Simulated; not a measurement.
**BH₄O (doublet): trial inputs and their diagnosis at distance O1–H3 along a hydrogen transfer = 1.314 Å**

1 input is run for BH₄O (doublet) as typed; the log has to tell whether the result can be used and what must change.

The runs use an electronic-structure code, Gaussian basis; the settings change from run to run.

6 further runs of the same task are left out: 1 for a mislabelled method, 4 that didn't finish, 1 set aside as unsound or not needed.

### Step 1. What is computed

The geometry derives from fragments relaxed apart (PBE0/def2-TZVP) and kept rigid, so it is no stationary point. A hydrogen atom is moved between rigid fragments.

6 atoms, charge 0, spin multiplicity 2.

Atoms are counted from 1 here; the program's logs count them from 0.

Bond lengths: O1–H2 0.960 Å, H3–B4 1.435 Å, B4–H5 1.191 Å, B4–H6 1.191 Å. Angles: H3–B4–H5 115.3°, H3–B4–H6 115.3°, H5–B4–H6 129.4°.

### Step 2. Attempt 1

Contents of in.yaml:

```yaml
crystal:
  periodic: [false, false, false]
  atoms:
    - {symbol: O, position_ang: [-1.211344, -0.030281, 0.000000]}
    - {symbol: H, position_ang: [-1.460654, 0.896295, 0.000000]}
    - {symbol: H, position_ang: [0.102656, -0.030281, 0.000000]}
    - {symbol: B, position_ang: [1.537656, -0.030281, 0.000000]}
    - {symbol: H, position_ang: [2.046729, -0.030281, 1.077008]}
    - {symbol: H, position_ang: [2.046729, -0.030281, -1.077009]}
basis:
  gaussian: {orbitals: STO-3G}
magnetization: {spin_polarized: false, initial_magnetization: 1}
correlation: {method: mp2, frozen_orbitals: {O: 9}}
output: {forces: true}
```

Command:

```
dft run in.yaml --threads 1 --pin off --events-out ev --progress --plain --max-ram 2393MiB
```

What it wrote:

```text
Functional definition: HF
  name "HF"
  cite "Fock, Z. Phys. 61, 126 (1930) doi:10.1007/BF01340294"
  parent pbe
  exchange = exact_x
  correlation = 0
Error: "frozen_orbitals" has no count for H
```

It took 0.03 s on 1 thread of Arm Neoverse V2, shared host.

**Diagnosis.** The run was refused. The frozen-orbital counts are incomplete or too large. Cure: leave frozen_orbitals out, or give each element a count that its core has.

### Step 3. How the runs ended

| attempt | level | ended | cause | time |
| --- | --- | --- | --- | --- |
| 1 | MP2 on ROHF/STO-3G | refused | the frozen-orbital counts are incomplete or too large | 0.03 s |

1 refused.
